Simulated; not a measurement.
**Work function of the (110) face of fcc Ir: levels of theory against measurement**

Reference value: 5.42 eV (measured, temperature not stated; as tabulated in Tran et al. (2019), arXiv:1902.07811).

**Question.** Which of these levels comes closest to the reference?
A. HSE06
B. r²SCAN
C. PBEsol
D. LDA

**Answer.** D, LDA

```csv
level (code),value (eV),difference (eV)
LDA,5.30,-0.12
PBEsol,5.06,-0.36
r²SCAN,4.93,-0.49
HSE06,4.79,-0.63
```

Closest of the ranked levels: LDA (-0.12 eV). HSE06 (-0.63 eV) lies furthest off as run, but on a thinner slab (8 atomic layers against 12 for the other levels), so its order against r²SCAN isn't settled. All 4 levels lie below the reference.

Density-functional levels without +SOC have no spin–orbit coupling. Computed faces are unreconstructed. HSE06: exact exchange on metals is sensitive to the k mesh and can open a false gap. HSE06: the run warned that the count of filled bands differs between k points. Values are at the level's own equilibrium cell; HSE06 at the r²SCAN cell. The program's density-functional and Hartree–Fock values are scalar-relativistic unless marked +SOC, with PAW data made under PBE.

Differences are worked out from the printed values.
